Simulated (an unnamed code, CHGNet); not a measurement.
hcp Ti, cohesive energy

Reference value: 4.88 eV/atom (measured, static lattice: zero-point vibration energy added; as tabulated in Mejia-Rodriguez and Trickey (2018), arXiv:1807.09216).

```
level (code)     value (eV/atom)  cell (Å³/atom)  error (eV/atom)
---------------  ---------------  --------------  ---------------
CHGNet-r²SCAN               5.34           17.38            +0.46
PBE (unnamed code)                5.28           17.39            +0.40
PBE-D4 (unnamed code)             5.48           17.11            +0.60
r²SCAN (unnamed code)             4.67           17.31            -0.21
```

Leaving aside CHGNet-r²SCAN (doubt noted below): Of the ranked levels r²SCAN (-0.21 eV/atom) comes nearest. Among them PBE-D4 (+0.60 eV/atom) misses by most. No ranked level lands within 0.1 eV/atom. Even the nearest is off by 0.21 eV/atom.

Free atoms are spin-polarised, in the lowest state found; at levels without +SOC their spin–orbit coupling is left out. For Ti in the unnamed-code rows that state is a quintet (4 μB), whereas the real atom's ground state is a triplet (3d²4s², 2 μB), so the errors also hold the functionals' misordering of the atom's states.  CHGNet-r²SCAN: free atoms can lie outside what these potentials were trained on. Each level is taken at its own relaxed cell. Cutoffs differ between the levels. The unnamed code's density-functional and Hartree–Fock values are scalar-relativistic unless marked +SOC, with PAW data made under PBE.

Machine-learned potentials (CHGNet-r²SCAN) are trained on DFT data: a solid inside that data is no test of them.

Differences are worked out from the printed values.
